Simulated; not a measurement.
GaSb:
```
GaSb
1.0
    0.00000     3.10690     3.10690
    3.10690     0.00000     3.10690
    3.10690     3.10690     0.00000
Ga Sb
1 1
Direct
  0.00000   0.00000   0.00000
  0.25000   0.25000   0.25000
```

Relaxed with PBE. Special points in fractions of this cell's reciprocal vectors: Γ (0.000, 0.000, 0.000); X (0.500, 0.000, 0.500); U (0.625, 0.250, 0.625); K (0.375, 0.375, 0.750); L (0.500, 0.500, 0.500); W (0.500, 0.250, 0.750).

Problem. List the band energies nearest the Fermi level at these points for PBE (plane waves, PAW).

Solution. In eV from the Fermi level; about four levels below and three above (degenerate sets whole), none deeper than 8.9 eV; points with the same levels are listed once.

```csv
k,below,above
Γ,-0.31 -0.02 -0.02 -0.02,2.78 2.78 2.78
X,-6.61 -2.43 -2.43,0.94 1.33 8.40 8.40
U,-6.44 -3.39 -2.06,1.43 3.80 6.40
L,-6.15 -1.09 -1.09,0.30 3.75 3.75
W,-8.88 -6.49 -3.15 -2.93,3.50 4.29 4.30
```

Space group F-43m (zinc blende). The cell was relaxed with PBE under the symmetry of its start. The measured gap is 0.84 eV (E0, Γ; static lattice; as given in arXiv:2302.06325), which this level misses. The Fermi level of a semimetal is unsure by some 0.05 eV on such meshes. Spin–orbit coupling is left out wherever it is not named.

Potentials: the later of the program's two PAW sets.
